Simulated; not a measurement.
**Computed properties of MnPt**

MnPt:
```cif
data_Mn2Pt2
_chemical_formula_sum 'Pt2 Mn2'
_space_group_name_H-M_alt 'P 1'
_space_group_IT_number 1
_cell_length_a 3.96811
_cell_length_b 3.96811
_cell_length_c 3.71671
_cell_angle_alpha 90.000
_cell_angle_beta 90.000
_cell_angle_gamma 90.000
loop_
_space_group_symop_operation_xyz
  'x, y, z'
loop_
_atom_site_label
_atom_site_type_symbol
_atom_site_fract_x
_atom_site_fract_y
_atom_site_fract_z
_atom_site_occupancy
Pt1 Pt 0.50000 0.00000 0.50000 1
Mn1 Mn 0.00000 0.00000 0.00000 1
Pt2 Pt 0.00000 0.50000 0.50000 1
Mn2 Mn 0.50000 0.50000 0.00000 1
```
The run is spin-polarised; directions of the spins, atom by atom: 0 ↑ 0 ↓.

Space group P4/mmm (No. 123), L1₀ or tetragonal B2; conventional cell a = b = 2.8059 Å, c = 3.7167 Å, α = β = γ = 90.00°.

Method: PBE (plane waves, PAW). Structure relaxed to zero pressure with the same functional. Other levels are named where they apply.

**Cell and energy**

- Volume per atom: 14.63 Å³
- Density: 14.19 g/cm³
- Formation energy from the elements (no fitted shifts): -0.47 eV/atom

**Electronic structure**

- Electronic character: metallic (no gap)
- Density of states at the Fermi level: 0.12 states/eV per atom (mean over ±0.08 eV)

**Magnetism**

- Magnetic order = antiferromagnetic
- Net moment = 0.00 μB per atom

**Mechanics**

Bulk modulus (Birch–Murnaghan fit): 175 GPa
Pressure derivative B′: 5.0

Measured values beside these (the calculation is for a static lattice, so differences also hold thermal and zero-point effects unless the basis says static lattice):

```tsv
quantity	measured	PBE	basis and source
ΔH_f (eV/atom)	-0.56	-0.47	room temperature; 298 K; as given in Amanda Wang, Ryan Kingsbury, Matthew McDermott et al., Scientific Reports (2021), doi:10.1038/s41598-021-94550-5
```

The workflow started from an entry of the Crystallography Open Database (COD). Whether it is the stable phase at ambient conditions was not checked. The PBE relaxation kept the symmetry of its start, as lowered by the spin order; its stability against distortions is not shown here. Magnetic state: antiferromagnetic, chosen from 5 collinear starts compared on coarse meshes (ties went to the first, and starts can fall back to one state), not a proven ground state. Point labels and valley counts follow the cell and symmetry of the run, lower than the named group. Axis ratios of metals converge slowly with the k-mesh, so a and c are less sure than the volume. The references are the lowest solids computed at this level, not always the standard phases. Scalar-relativistic: spin–orbit coupling is off unless named, which matters more the heavier the elements.

Potentials: the later of the program's two PAW sets.
